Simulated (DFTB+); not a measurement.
DFTB+ input (SCC-DFTB): The folder sk holds the Slater-Koster set scc that CP2K ships.

```
Geometry = xyzFormat {
10

C     -0.00677442     1.13492425     0.30903550
C      0.00621328    -1.13287317     0.31648329
C      0.74276151     0.00321406    -0.31659517
C     -0.74219232    -0.00529457    -0.31789940
H     -0.00831064     1.23676748     1.39372236
H     -0.01170322     2.07740938    -0.22784986
H      0.00580282    -1.22760088     1.40181571
H      0.01209977    -2.07885887    -0.21420004
H      1.42548386     0.00439170    -1.14856569
H     -1.42342090    -0.01193223    -1.15106786
}
Driver = GeometryOptimization {
  Optimizer = Rational {}
  MaxSteps = 500
  OutputPrefix = "geo_end"
  Convergence { GradElem = 1e-5 }
}
Hamiltonian = DFTB {
  SCC = Yes
  SCCTolerance = 1e-8
  MaxSCCIterations = 300
  Charge = 0
  SlaterKosterFiles = Type2FileNames {
    Prefix = "sk/"
    Separator = ""
    Suffix = ".spl"
    LowerCaseTypeName = Yes
  }
  MaxAngularMomentum {
    C = "p"
    H = "s"
  }
  Filling = Fermi { Temperature [K] = 0 }
}
ParserOptions { ParserVersion = 14 }
```

Output:

```
|===============================================================================
|
|  DFTB+ development version
|
|  Copyright (C) 2006 - 2025  DFTB+ developers group
|
|===============================================================================
|
|  When publishing results obtained with DFTB+, please cite the following
|  reference:
|
|    Recent Developments in DFTB+, a Software Package for Efficient Atomistic
|    Quantum Mechanical Simulations, J. Phys. Chem. A 129, 5373−5390 (2025).
|    [https://doi.org/10.1021/acs.jpca.5c01146]
|
|  You should also cite additional publications crediting the parametrization
|  data you use. Please consult the documentation of the SK-files for the
|  references.
|
|===============================================================================

Reading input file 'dftb_in.hsd'
Parser version: 14

--------------------------------------------------------------------------------
Reading SK-files:
./sk/cc.spl
./sk/ch.spl
./sk/hh.spl
Done.

Processed input in HSD format written to 'dftb_pin.hsd'

Starting initialization...
--------------------------------------------------------------------------------
Mode:                        Geometry optimisation relaxation
Self consistent charges:     Yes
SCC-tolerance:                 0.100000E-07
Max. scc iterations:                    300
Shell resolved Hubbard:      No
Spin polarisation:           No
Nr. of up electrons:            11.000000
Nr. of down electrons:          11.000000
Periodic boundaries:         No
Electronic solver:           Relatively robust
Mixer:                       Broyden mixer
Mixing parameter:                  0.200000
Nr. of chrg. vec. in memory:            300
Max. SCC-cycles:                        300
Max. nr. of geometry steps:             500
Electronic temperature:              0.100000E-07 H      0.272114E-06 eV
Initial charges:             Set automatically (system chrg:   0.000E+00)
Included shells:             C:  s, p
                             H:  s
Extra options:
                             Mulliken analysis
Force type                   original

--------------------------------------------------------------------------------

[...]
    4   -0.91910150E+01   -0.46185278E-13    0.27723577E-08
********************************************************************************

 Total charge:    -0.00000000

 Atomic gross charges (e)
 Atom           Charge
    1      -0.06277313
    2      -0.06277313
    3      -0.12826205
    4      -0.12826206
    5       0.05026625
    6       0.05215986
    7       0.05026625
    8       0.05215987
    9       0.08860906
   10       0.08860906

Nr. of electrons (up):     22.00000000
Atom populations (up)
 Atom       Population
    1       4.06277313
    2       4.06277313
    3       4.12826205
    4       4.12826206
    5       0.94973375
    6       0.94784014
    7       0.94973375
    8       0.94784013
    9       0.91139094
   10       0.91139094

l-shell populations (up)
 Atom Sh.   l       Population
    1   1   0       1.22215326
    1   2   1       2.84061987
    2   1   0       1.22215326
    2   2   1       2.84061988
    3   1   0       1.22573599
    3   2   1       2.90252606
    4   1   0       1.22573600
    4   2   1       2.90252606
    5   1   0       0.94973375
    6   1   0       0.94784014
    7   1   0       0.94973375
    8   1   0       0.94784013
    9   1   0       0.91139094
   10   1   0       0.91139094

Orbital populations (up)
 Atom Sh.   l   m       Population  Label
    1   1   0   0       1.22215326  s
    1   2   1  -1       0.86907371  p_y
    1   2   1   0       0.92200404  p_z
    1   2   1   1       1.04954213  p_x
    2   1   0   0       1.22215326  s
    2   2   1  -1       0.86963500  p_y
    2   2   1   0       0.92144186  p_z
    2   2   1   1       1.04954301  p_x
    3   1   0   0       1.22573599  s
    3   2   1  -1       0.92499695  p_y
    3   2   1   0       1.06495558  p_z
    3   2   1   1       0.91257353  p_x
    4   1   0   0       1.22573600  s
    4   2   1  -1       0.92498460  p_y
    4   2   1   0       1.06437964  p_z
    4   2   1   1       0.91316182  p_x
    5   1   0   0       0.94973375  s
    6   1   0   0       0.94784014  s
    7   1   0   0       0.94973375  s
    8   1   0   0       0.94784013  s
    9   1   0   0       0.91139094  s
   10   1   0   0       0.91139094  s

Fermi level:                        -0.0815788241 H           -2.2199 eV
Band energy:                        -8.7241352961 H         -237.3958 eV
TS:                                  0.0000000000 H            0.0000 eV
Band free energy (E-TS):            -8.7241352961 H         -237.3958 eV
Extrapolated E(0K):                 -8.7241352961 H         -237.3958 eV
Input / Output electrons (q):     22.0000000000     22.0000000000

Energy H0:                          -9.1953213553 H         -250.2174 eV
Energy SCC:                          0.0043063525 H            0.1172 eV
Total Electronic energy:            -9.1910150029 H         -250.1002 eV
Repulsive energy:                    0.1784808114 H            4.8567 eV
Total energy:                       -9.0125341914 H         -245.2435 eV
Extrapolated to 0:                  -9.0125341914 H         -245.2435 eV
Total Mermin free energy:           -9.0125341914 H         -245.2435 eV
Force related energy:               -9.0125341914 H         -245.2435 eV

Non-constrained calculation

SCC converged

Full geometry written in geo_end.{xyz|gen}

Dipole moment:    0.00009931   -0.00036325   -0.11075882 au
Dipole moment:    0.00025241   -0.00092329   -0.28152087 Debye

Geometry converged
```
